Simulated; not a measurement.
A calculation on 1T (CdI2-type) HfS2 returned lattice constant a 3.555 Å, lattice parameter c 5.679 Å, equilibrium volume per atom 20.74 Å³/atom.

For reference: lattice constant a 3.635 Å (measured, temperature not stated, no zero-point or thermal correction; as tabulated in Björkman (2014), arXiv:1406.2436); lattice parameter c 5.83 Å (measured, temperature not stated, zero-point anharmonic expansion removed (computed with revB86b-DF2); no thermal correction; as tabulated in Björkman (2014), arXiv:1406.2436).

### Question
Which level of theory produced these numbers?
A. PBE+SOC
B. HSE06
C. LDA
D. revPBE

### Answer
C, LDA

The others give: HSE06 3.649 Å, 6.679 Å, 25.80 Å³/atom; PBE+SOC 3.649 Å, 6.822 Å, 26.47 Å³/atom; revPBE 3.679 Å, 8.386 Å, 33.22 Å³/atom. These volumes come from equation-of-state fits, so they differ slightly from those of the relaxed cells.

Unless a cell is named, each level is at its own relaxed cell (HSE06 25.67, LDA 20.72, PBE+SOC 26.22, revPBE 32.76 Å³/atom).

Caveats: LDA has no dispersion term either, though it tends to give short spacings of layers, chains or molecules (LDA); for a layered or molecular solid the relaxed cell lies over 5 % above the published volume, where the minimum can be shallow (HSE06, PBE+SOC, revPBE); the cell comes from a level without a dispersion term, which matters for the spacing of layers, chains or molecules (HSE06, PBE+SOC, revPBE). The program's density-functional and Hartree–Fock values are scalar-relativistic unless marked +SOC, with PAW data made under PBE.
